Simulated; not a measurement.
According to PBEsol in a plane-wave PAW code, Ta in the bcc (W type) structure (Im-3m) relaxes to a = 3.281 Å.

Electronic character: metallic (no gap). Gap from PBEsol with spin–orbit coupling: none (metallic).

The bulk modulus is 2100 kbar. The relaxed-ion elastic constants in GPa are C11 = 286, C12 = 168, C44 = 74.7. The elastic constants imply a Debye temperature near 257 K.

Measured, for comparison: a (Å) 3.299 [static lattice; 0 K; as given in Daniel Mejia-Rodriguez, S. B. Trickey, Physical review. B. (2018), arXiv:1807.09216] against 3.281; B₀ (GPa) 198 [static lattice; 0 K; as given in H. Levämäki, M. P. J. Punkkinen, K. Kokko et al., Physical Review B (2014), arXiv:1402.3671] against 210; C11 (GPa) 266 [0 K or low temperature; 0 K; as given in Rui Wang, Xiaoxiao Ma, Linfeng Zhang et al., Physical Review Materials (2022), arXiv:2209.12322] against 286. The calculation is for a static lattice.

Symmetry was held in the PBEsol relaxation. The run is not spin-polarised. As this level gives no gap, shear constants depend on the k-mesh and smearing (Fermi–Dirac, 0.1 eV here). Scalar-relativistic: spin–orbit coupling is off unless named, which matters more the heavier the elements.

Potentials: the earlier of the program's two PAW sets. The files were generated under PBE; for other functionals the program regenerates the frozen cores, and for LDA and PBEsol the local potential too.
